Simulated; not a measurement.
With r²SCAN in a plane-wave PAW code, WS$_{2}$ in the hexagonal phase (P6_3/mmc; W on 2c, S on 4f) relaxes to a = 3.182 Å, c = 13.070 Å. W has 6 nearest neighbours from 2.41 Å (trigonal prismatic); S has 3 nearest neighbours from 2.41 Å (trigonal pyramidal). Its formation energy from the elements is -0.91 eV/atom, with no fitted shifts.

It is gapped at this level: 1.37 eV (indirect). The valence maximum lies at Γ and the conduction minimum on the K–Γ line, 48 % of the way from K (6 equivalent valleys).

Measured, for comparison: gap (eV) 1.35 [bulk 2H; room temperature; as given in Carlos M. O. Bastos, Rafael Besse, Juarez L. F. Da Silva et al., Physical Review Materials (2019), arXiv:1903.08112] against 1.37 (no spin–orbit coupling); a (Å) 3.153 [room temperature; 300 K; as given in arXiv:1605.07067] against 3.182; c (Å) 12.323 [room temperature; 300 K; as given in arXiv:1605.07067] against 13.070. The calculation is for a static lattice.

The cell was relaxed with r²SCAN under the symmetry of its start. The run is not spin-polarised. A crystal of weakly bound layers computed without a dispersion correction: the cell and the soft elastic constants depend strongly on that. The references are the lowest solids computed at this level, not always the standard phases. Scalar-relativistic: spin–orbit coupling is off unless named, which matters more the heavier the elements.

Potentials: the earlier of the program's two PAW sets. The files were generated under PBE; for other functionals the program regenerates the frozen cores, and for LDA and PBEsol the local potential too.
